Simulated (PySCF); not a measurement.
# CH2O: excited-state relaxation, vibronic structure

Wanted: excited-state relaxation, vibronic structure for CH2O (`C=O`).

Programs: PySCF 2.14.0, with routines of our own; each step states its level. All values are computed. Atoms count from 0.

**Experimental background.**

Formaldehyde is a planar molecule in its electronic ground state, X̃ ¹A₁. The ground-state rotational constants from earlier work, based on microwave frequencies and combination differences, are A″ = 281970.572 ± 0.024 MHz, B″ = 38836.0455 ± 0.0013 MHz and C″ = 34002.2034 ± 0.0012 MHz, as quoted in [1]. A fit to the Doppler-limited ultraviolet 2₀¹4₀³ band of the vapour at 293 K and 50 Pa gives 281970.85 ± 0.27, 38836.53 ± 0.27 and 34002.67 ± 0.16 MHz [1]. The two sets differ by less than 0.5 MHz, though for C″ this is about three times the fit uncertainty; the earlier set is the more precise. All these constants include zero-point motion. Those of the equilibrium structure are higher, by roughly 1 % for A and less for B and C.

The near-ultraviolet absorption leads to the Ã ¹A₂ state, which is pyramidal at equilibrium. Laser absorption at 293 K places the origin of the 2₀¹4₀³ band at 30340.08 cm⁻¹ and that of the 2₀²4₀¹ band at 919120592 ± 48 MHz, where the uncertainty is that of the fit only and the absolute accuracy is about 600 MHz [1]. Both upper levels carry quanta of C=O stretching and out-of-plane bending, so neither origin is a vertical or a 0–0 excitation energy. The upper-state constants A′, B′ and C′ are 246402.8 ± 4.0, 33158.0 ± 1.9 and 30268.8 ± 2.3 MHz for the level 2¹4³, and 259111.6 ± 4.3, 32952.3 ± 3.3 and 29764.4 ± 3.9 MHz for 2²4¹ [1]. Data at the high-wavenumber end were excluded from the 2₀¹4₀³ fit because line positions there were strongly perturbed [1].

Dual-comb spectroscopy of the vapour, at a resolution of 50 GHz, identified individual rovibronic transitions at 873.8, 874.6 and 875.4 THz (each ± 0.1 THz) in the 4₀³ band, and at 884.5 ± 0.2, 885.3 ± 0.2 and 886.2 ± 0.1 THz in the 2₀¹4₀¹ band [2]. These are not band maxima.

Photoionization of the gas, made by pyrolysis of paraformaldehyde, gives an appearance energy of 10.88 ± 0.04 eV for H₂CO⁺, from a linear extrapolation at threshold [3]. The source finds it in excellent agreement with the literature ionization energy [3].

The vibrational frequencies come from molecules in cold solids. In an argon matrix at 11 K, formaldehyde from irradiated methanol ice has its C=O stretch at 1742.1 cm⁻¹ and its CH₂ scissoring mode at 1499.1 cm⁻¹ [5]. Formaldehyde ice at 15 K absorbs near 1727 cm⁻¹ and at 1499 and 1253 cm⁻¹ [4]; the last band is probably the CH₂ rock. Formaldehyde formed from OCS and hydrogen atoms on amorphous water ice at 10 K has bands at 1720 and 1500 cm⁻¹ [6]. The C=O stretch is thus 15 to 22 cm⁻¹ lower in the ices than in argon, presumably through stronger intermolecular interactions, while the scissoring mode hardly moves. For the C=O stretch, the argon value is the closest of these to the free molecule. Harmonic frequencies for both modes lie higher than the observed fundamentals, by roughly 30 cm⁻¹, because of anharmonicity.

Sources

[1] "Spectroscopy of formaldehyde in the 30140-30790cm^-1 range" (2008, arXiv:0804.0207)
[2] "Broadband near-ultraviolet dual comb spectroscopy" (2023, arXiv:2312.07038)
[3] "Experimental Characterization of the Isomer-Selective Generation of the Astrochemically Relevant Hydroxymethylene Radical Cation (HCOH•+/DCOH•+)" (2024, doi:10.1021/acs.jpclett.4c02374)
[4] "H-atom addition and abstraction reactions in mixed CO, H2CO and CH3OH ices: an extended view on complex organic molecule formation" (2016, arXiv:1606.01049)
[5] "VIZSLA -- Versatile Ice Zigzag Sublimation Setup for Laboratory Astrochemistry" (2021, arXiv:2107.00445)
[6] "Successive H-atom addition to solid OCS on compact amorphous solid water" (2021, arXiv:2109.02296)

The runs below aren't set against these values.

## 1. The system as given

4 atoms, charge 0, multiplicity 1; geometry from: GFN2-xTB.

## 2. Relaxing the molecule at CAM-B3LYP/def2-TZVP

The job: settings as JSON, then the geometry in Å.

```
{"job": {"xc": "CAM-B3LYP", "basis": "def2-TZVP", "grid": 1, "kind": "geom"}, "charge": 0, "multiplicity": 1}
C      0.003175     0.001019    -0.005928
O      1.176539    -0.209213    -0.014559
H     -0.748437    -0.806190     0.003826
H     -0.421043     1.019157    -0.006192
```

Run with:

```bash
> OMP_NUM_THREADS=1 python excited_run.py task.json out
```

The driver reads the jobs from task.json and runs them one after another.

Standard output:

```text
step   0  E = -114.50377016  max force = 0.005737
step   1  E = -114.50387641  max force = 0.000748
step   2  E = -114.50387653  max force = 0.000419
step   3  E = -114.50387736  max force = 0.000071
optimisation converged
```

It took 5.7 s on 1 thread of Arm Neoverse N1, shared host; peak memory 0.3 GiB.

Relaxation path:

| step | energy from step 0 (eV) | largest force component (eV/Å) |
| --- | --- | --- |
| 0 | 0.0000 | 0.2950 |
| 1 | -0.0029 | 0.0385 |
| 2 | -0.0029 | 0.0215 |
| 3 | -0.0029 | 0.0037 |

Distances of close pairs at the start and the end, largest changes first:

| bond | before (Å) | after (Å) | change (Å) |
| --- | --- | --- | --- |
| C0–O1 | 1.192 | 1.195 | +0.003 |
| C0–H3 | 1.103 | 1.105 | +0.002 |
| C0–H2 | 1.103 | 1.105 | +0.002 |

The next job starts from the end point, and lists it.

| at the end point | value |
| --- | --- |
| point group (found at 0.08 Å tolerance) | C2v |
| rotational constants (GHz, main isotopes) | 284.8, 39.461, 34.659 |
| dipole moment (D) | 2.40 |

## 3. Excited-state relaxation: TDA CAM-B3LYP/def2-TZVP

The job: settings as JSON, then the geometry in Å.

```
{"job": {"kind": "xopt", "state": "S1", "method": "TDA", "freq": true, "xc": "CAM-B3LYP", "basis": "def2-TZVP", "grid": 1}, "charge": 0, "multiplicity": 1}
C      0.001171     0.003512    -0.008479
O      1.177316    -0.206611    -0.022371
H     -0.739186    -0.817224     0.003120
H     -0.408935     1.030015    -0.006545
```

Method: TDA CAM-B3LYP/def2-TZVP excited-state geometry optimisation, gas phase.

Standard output:

```text
final grid: 15304 points
cycle   1  E = -114.3846672689  dE =  2.270e-01  |g| = 7.751e-01  |ddm| = 1.441e+00
cycle   2  E = -114.1434545766  dE =  2.412e-01  |g| = 1.410e+00  |ddm| = 1.356e+00
cycle   3  E = -114.5036393170  dE = -3.602e-01  |g| = 3.086e-02  |ddm| = 9.427e-01
cycle   4  E = -114.5038398692  dE = -2.006e-04  |g| = 1.275e-02  |ddm| = 3.521e-02
cycle   5  E = -114.5038743443  dE = -3.448e-05  |g| = 3.223e-03  |ddm| = 1.185e-02
cycle   6  E = -114.5038770369  dE = -2.693e-06  |g| = 1.130e-03  |ddm| = 5.318e-03
cycle   7  E = -114.5038773490  dE = -3.121e-07  |g| = 1.308e-04  |ddm| = 1.086e-03
cycle   8  E = -114.5038773554  dE = -6.374e-09  |g| = 1.916e-05  |ddm| = 3.033e-04
cycle   9  E = -114.5038773554  dE = -7.364e-11  |g| = 7.428e-07  |ddm| = 2.470e-05
converged SCF energy = -114.5038773554

vertical S1 at the ground-state geometry: 4.0557 eV
step    E(state)/Eh    max force   excitation/eV  root
  0    -114.35636633   0.105472     4.0028      1
  1    -114.36258131   0.019996     3.6258      1
  2    -114.36360373   0.010477     3.5856      1
  3    -114.36388021   0.003231     3.5357      1
  4    -114.36391458   0.001213     3.5148      1
  5    -114.36390001   0.012487     3.3250      1
  6    -114.36403590   0.005661     3.4150      1
  7    -114.36410315   0.005112     3.4036      1
  8    -114.36419588   0.003977     3.2855      1
  9    -114.36425026   0.001252     3.3655      1
 10    -114.36427627   0.000668     3.3307      1
 11    -114.36428293   0.000205     3.2922      1
optimisation converged
vertical emission 3.2922 eV, adiabatic 3.7986 eV, Stokes shift 0.7635 eV, reorganisation 0.2572 (excited) and 0.5063 eV (ground)
zero-point change -0.0940 eV, 0-0 energy 3.7046 eV
frequencies of the excited state (cm-1): 504 891 1307 1431 3025 3120
```

It took 1.8 min on 1 thread of Arm Neoverse N1, shared host; peak memory 0.32 GiB.

Key values:

| quantity | value |
| --- | --- |
| vertical absorption, S1 | 4.06 eV |
| adiabatic energy, S1 | 3.80 eV |
| vertical emission, S1 | 3.29 eV |
| Stokes shift, S1 | 0.76 eV |
| geometry moved (RMSD), S1 | 0.134 Å |

Bonds of the start that changed most:

| bond | start (Å) | end (Å) |
| --- | --- | --- |
| C0–O1 | 1.195 | 1.281 |
| C0–H2 | 1.105 | 1.093 |
| C0–H3 | 1.105 | 1.093 |

## 4. Excited-state relaxation: UKS CAM-B3LYP/def2-TZVP

The job: settings as JSON, then the geometry in Å.

```
{"job": {"kind": "xopt", "state": "T1", "method": "UKS", "freq": true, "xc": "CAM-B3LYP", "basis": "def2-TZVP", "grid": 1}, "charge": 0, "multiplicity": 1}
C      0.001171     0.003512    -0.008479
O      1.177316    -0.206611    -0.022371
H     -0.739186    -0.817224     0.003120
H     -0.408935     1.030015    -0.006545
```

With the program's defaults for keys left out, this is: UKS CAM-B3LYP/def2-TZVP excited-state geometry optimisation, gas phase.

Standard output:

```text
final grid: 15304 points
cycle   1  E = -114.3846672689  dE =  2.270e-01  |g| = 7.751e-01  |ddm| = 1.441e+00
cycle   2  E = -114.1434545766  dE =  2.412e-01  |g| = 1.410e+00  |ddm| = 1.356e+00
cycle   3  E = -114.5036393170  dE = -3.602e-01  |g| = 3.086e-02  |ddm| = 9.427e-01
cycle   4  E = -114.5038398692  dE = -2.006e-04  |g| = 1.275e-02  |ddm| = 3.521e-02
cycle   5  E = -114.5038743443  dE = -3.448e-05  |g| = 3.223e-03  |ddm| = 1.185e-02
cycle   6  E = -114.5038770369  dE = -2.693e-06  |g| = 1.130e-03  |ddm| = 5.318e-03
cycle   7  E = -114.5038773490  dE = -3.121e-07  |g| = 1.308e-04  |ddm| = 1.086e-03
cycle   8  E = -114.5038773554  dE = -6.374e-09  |g| = 1.916e-05  |ddm| = 3.033e-04
cycle   9  E = -114.5038773554  dE = -7.364e-11  |g| = 7.428e-07  |ddm| = 2.470e-05
converged SCF energy = -114.5038773554

vertical T1 at the ground-state geometry: 3.3534 eV
step    E(state)/Eh    max force   <S^2>
  0    -114.38246294   0.125433    2.0068
  1    -114.39062730   0.028676    2.0064
  2    -114.39262916   0.017072    2.0065
  3    -114.39359215   0.005702    2.0065
  4    -114.39433632   0.007655    2.0066
  5    -114.39420970   0.019936    2.0067
  6    -114.39508717   0.013990    2.0067
  7    -114.39563495   0.008235    2.0067
  8    -114.39583076   0.002807    2.0068
  9    -114.39588388   0.001363    2.0068
 10    -114.39588712   0.001256    2.0069
 11    -114.39589463   0.000361    2.0069
optimisation converged
vertical emission 1.9845 eV, adiabatic 2.9384 eV, Stokes shift 1.3689 eV, reorganisation 0.4151 (excited) and 0.9539 eV (ground)
zero-point change -0.0925 eV, 0-0 energy 2.8459 eV
frequencies of the excited state (cm-1): 738 890 1299 1312 2981 3081
```

Wall time 72 s (1 thread of Arm Neoverse N1, shared host); peak memory 0.35 GiB.

Key values:

| quantity | value |
| --- | --- |
| vertical gap at the ground-state geometry, T1 | 3.35 eV |
| adiabatic energy, T1 | 2.94 eV |
| vertical gap at the relaxed geometry, T1 | 1.98 eV |
| difference of the two gaps, T1 | 1.37 eV |
| geometry moved (RMSD), T1 | 0.209 Å |

Bonds of the start that changed most:

| bond | start (Å) | end (Å) |
| --- | --- | --- |
| C0–O1 | 1.195 | 1.299 |
| C0–H3 | 1.105 | 1.096 |
| C0–H2 | 1.105 | 1.096 |

## 5. Excited-state relaxation: TDA CAM-B3LYP/def2-TZVP

The job: settings as JSON, then the geometry in Å.

```
{"job": {"kind": "xopt", "state": "T1", "method": "TDA", "xc": "CAM-B3LYP", "basis": "def2-TZVP", "grid": 1}, "charge": 0, "multiplicity": 1}
C      0.001171     0.003512    -0.008479
O      1.177316    -0.206611    -0.022371
H     -0.739186    -0.817224     0.003120
H     -0.408935     1.030015    -0.006545
```

With the program's defaults for keys left out, this is: TDA CAM-B3LYP/def2-TZVP excited-state geometry optimisation, gas phase.

Standard output:

```text
final grid: 15304 points
cycle   1  E = -114.3846672689  dE =  2.270e-01  |g| = 7.751e-01  |ddm| = 1.441e+00
cycle   2  E = -114.1434545766  dE =  2.412e-01  |g| = 1.410e+00  |ddm| = 1.356e+00
cycle   3  E = -114.5036393170  dE = -3.602e-01  |g| = 3.086e-02  |ddm| = 9.427e-01
cycle   4  E = -114.5038398692  dE = -2.006e-04  |g| = 1.275e-02  |ddm| = 3.521e-02
cycle   5  E = -114.5038743443  dE = -3.448e-05  |g| = 3.223e-03  |ddm| = 1.185e-02
cycle   6  E = -114.5038770369  dE = -2.693e-06  |g| = 1.130e-03  |ddm| = 5.318e-03
cycle   7  E = -114.5038773490  dE = -3.121e-07  |g| = 1.308e-04  |ddm| = 1.086e-03
cycle   8  E = -114.5038773554  dE = -6.374e-09  |g| = 1.916e-05  |ddm| = 3.033e-04
cycle   9  E = -114.5038773554  dE = -7.364e-11  |g| = 7.428e-07  |ddm| = 2.470e-05
converged SCF energy = -114.5038773554

vertical T1 at the ground-state geometry: 3.3610 eV
step    E(state)/Eh    max force   excitation/eV  root
  0    -114.38200440   0.114228     3.3052      1
  1    -114.38833171   0.023492     2.8329      1
  2    -114.39027026   0.008985     2.7962      1
  3    -114.39111629   0.007352     2.6714      1
  4    -114.39171819   0.007899     2.4010      1
  5    -114.39189796   0.014757     2.2832      1
  6    -114.39237301   0.009239     2.1678      1
  7    -114.39224873   0.009079     2.4344      1
  8    -114.39269339   0.002793     2.2990      1
  9    -114.39278297   0.002516     2.1675      1
 10    -114.39279824   0.000826     2.1925      1
 11    -114.39280002   0.000334     2.1862      1
optimisation converged
vertical emission 2.1862 eV, adiabatic 3.0226 eV, Stokes shift 1.1748 eV, reorganisation 0.3384 (excited) and 0.8364 eV (ground)
```

Run time: 30 s. Hardware: 1 thread of Arm Neoverse N1, shared host; peak memory 0.35 GiB.

From this job:

| quantity | value |
| --- | --- |
| vertical gap at the ground-state geometry, T1 | 3.36 eV |
| adiabatic energy, T1 | 3.02 eV |
| vertical gap at the relaxed geometry, T1 | 2.19 eV |
| difference of the two gaps, T1 | 1.17 eV |
| geometry moved (RMSD), T1 | 0.206 Å |

Bonds of the start that changed most:

| bond | start (Å) | end (Å) |
| --- | --- | --- |
| C0–O1 | 1.195 | 1.279 |
| C0–H2 | 1.105 | 1.098 |
| C0–H3 | 1.105 | 1.098 |

## 6. Vibronic structure: TDA CAM-B3LYP/def2-TZVP

The job: settings as JSON, then the geometry in Å.

```
{"job": {"kind": "vib", "tda": true, "freq": true, "xc": "CAM-B3LYP", "basis": "def2-TZVP", "grid": 1}, "charge": 0, "multiplicity": 1}
C      0.001171     0.003512    -0.008479
O      1.177316    -0.206611    -0.022371
H     -0.739186    -0.817224     0.003120
H     -0.408935     1.030015    -0.006545
```

With the program's defaults for keys left out, this is: TDA CAM-B3LYP/def2-TZVP vertical-gradient vibronic structure (displaced harmonic oscillators, Condon), gas phase.

Standard output:

```text
final grid: 15304 points
cycle   1  E = -114.3846672689  dE =  2.270e-01  |g| = 7.751e-01  |ddm| = 1.441e+00
cycle   2  E = -114.1434545766  dE =  2.412e-01  |g| = 1.410e+00  |ddm| = 1.356e+00
cycle   3  E = -114.5036393170  dE = -3.602e-01  |g| = 3.086e-02  |ddm| = 9.427e-01
cycle   4  E = -114.5038398692  dE = -2.006e-04  |g| = 1.275e-02  |ddm| = 3.521e-02
cycle   5  E = -114.5038743443  dE = -3.448e-05  |g| = 3.223e-03  |ddm| = 1.185e-02
cycle   6  E = -114.5038770369  dE = -2.693e-06  |g| = 1.130e-03  |ddm| = 5.318e-03
cycle   7  E = -114.5038773490  dE = -3.121e-07  |g| = 1.308e-04  |ddm| = 1.086e-03
cycle   8  E = -114.5038773554  dE = -6.374e-09  |g| = 1.916e-05  |ddm| = 3.033e-04
cycle   9  E = -114.5038773554  dE = -7.364e-11  |g| = 7.428e-07  |ddm| = 2.470e-05
converged SCF energy = -114.5038773554

Singlet excitations (eV, f): 4.056 (0.0000)  8.304 (0.0994)  9.296 (0.0584)  9.345 (0.0005)  9.822 (0.0030)  10.394 (0.0000)

State S1  4.0557 eV  f = 0.00000  H->L 0.99
  relaxed dipole 1.560 D, largest gradient of the excitation energy 0.1196 Eh/bohr
  mode    cm-1        S   lambda/meV  Raman
    4   1853.3    0.8590     197.4   1.000
    3   1542.2    0.0408       7.8   0.033
    5   2921.1    0.0189       6.9   0.055
  reorganisation energy 0.2120 eV, total S 0.919, 0-0 3.8437 eV
  absorption maximum 3.844 eV, width 0.266 eV

State S2  8.3037 eV  f = 0.09942  H->L+1 0.94
  relaxed dipole 0.631 D, largest gradient of the excitation energy 0.0412 Eh/bohr
  mode    cm-1        S   lambda/meV  Raman
    5   2921.1    0.2782     100.8   1.000
    3   1542.2    0.2192      41.9   0.220
    4   1853.3    0.0052       1.2   0.007
  reorganisation energy 0.1439 eV, total S 0.503, 0-0 8.1598 eV
  absorption maximum 8.160 eV, width 0.038 eV

State S3  9.2958 eV  f = 0.05838  H->L+2 0.94
  relaxed dipole 1.066 D, largest gradient of the excitation energy 0.0382 Eh/bohr
  mode    cm-1        S   lambda/meV  Raman
    3   1542.2    0.2718      52.0   1.000
    4   1853.3    0.0558      12.8   0.296
    5   2921.1    0.0268       9.7   0.353
  reorganisation energy 0.0745 eV, total S 0.354, 0-0 9.2213 eV
  absorption maximum 9.221 eV, width 0.038 eV

State T1  3.3610 eV  f = 0.00000  H->L 0.99
  relaxed dipole 1.442 D, largest gradient of the excitation energy 0.1284 Eh/bohr
  mode    cm-1        S   lambda/meV  Raman
    4   1853.3    0.9451     217.2   1.000
    5   2921.1    0.0374      13.5   0.098
    3   1542.2    0.0276       5.3   0.020
  reorganisation energy 0.2360 eV, total S 1.010, 0-0 3.1250 eV
  absorption maximum 3.355 eV, width 0.480 eV
```

It took 3.9 s on 1 thread of Arm Neoverse N1, shared host; peak memory 0.35 GiB.

## 7. Summary of results

| quantity | value |
| --- | --- |
| point group | C2v |
| rotational constants (main isotopes) | 284.80, 39.46, 34.66 GHz |
| vertical absorption, S1 (step 3, TDA CAM-B3LYP/def2-TZVP) | 4.06 eV |
| adiabatic energy, S1 (step 3, TDA CAM-B3LYP/def2-TZVP) | 3.80 eV |
| vertical emission, S1 (step 3, TDA CAM-B3LYP/def2-TZVP) | 3.29 eV |
| Stokes shift, S1 (step 3, TDA CAM-B3LYP/def2-TZVP) | 0.76 eV |
| vertical gap at the ground-state geometry, T1 (step 4, UKS CAM-B3LYP/def2-TZVP) | 3.35 eV |
| adiabatic energy, T1 (step 4, UKS CAM-B3LYP/def2-TZVP) | 2.94 eV |
| vertical gap at the relaxed geometry, T1 (step 4, UKS CAM-B3LYP/def2-TZVP) | 1.98 eV |
| difference of the two gaps, T1 (step 4, UKS CAM-B3LYP/def2-TZVP) | 1.37 eV |
| vertical gap at the ground-state geometry, T1 (step 5, TDA CAM-B3LYP/def2-TZVP) | 3.36 eV |
| adiabatic energy, T1 (step 5, TDA CAM-B3LYP/def2-TZVP) | 3.02 eV |
| vertical gap at the relaxed geometry, T1 (step 5, TDA CAM-B3LYP/def2-TZVP) | 2.19 eV |
| difference of the two gaps, T1 (step 5, TDA CAM-B3LYP/def2-TZVP) | 1.17 eV |
| S1: vertical, reorganisation, 0-0, total S (step 6, TDA CAM-B3LYP/def2-TZVP, modes from CAM-B3LYP/def2-TZVP) | 4.06, 0.21, 3.84 eV; 0.9 |
| S2: vertical, reorganisation, 0-0, total S (step 6, TDA CAM-B3LYP/def2-TZVP, modes from CAM-B3LYP/def2-TZVP) | 8.30, 0.14, 8.16 eV; 0.5 |
| S3: vertical, reorganisation, 0-0, total S (step 6, TDA CAM-B3LYP/def2-TZVP, modes from CAM-B3LYP/def2-TZVP) | 9.30, 0.07, 9.22 eV; 0.4 |

Over 3 steps the energy fell by 0.003 eV; of the bonded pairs, C0–O1 (with another pair as far) changed most, 1.192 to 1.195 Å. In step 3 (excited-state relaxation), among the bonds C0–O1 changes most, from 1.195 to 1.281 Å. In step 4 (excited-state relaxation), among the bonds C0–O1 changes most, from 1.195 to 1.299 Å. Where no frequencies were run, the relaxed excited state may be a saddle. In step 5 (excited-state relaxation), among the bonds C0–O1 changes most, from 1.195 to 1.279 Å. Some states lie very close; unless symmetry makes them partners, their order is unsure. The vibronic model keeps the ground-state modes and shifts them along the gradient alone, so it can miss much of the relaxation that a full optimisation finds. ΔSCF (UKS) and response values aren't on one footing and may follow different states, so their differences aren't method errors alone, and singlets and triplets from the two don't rank.
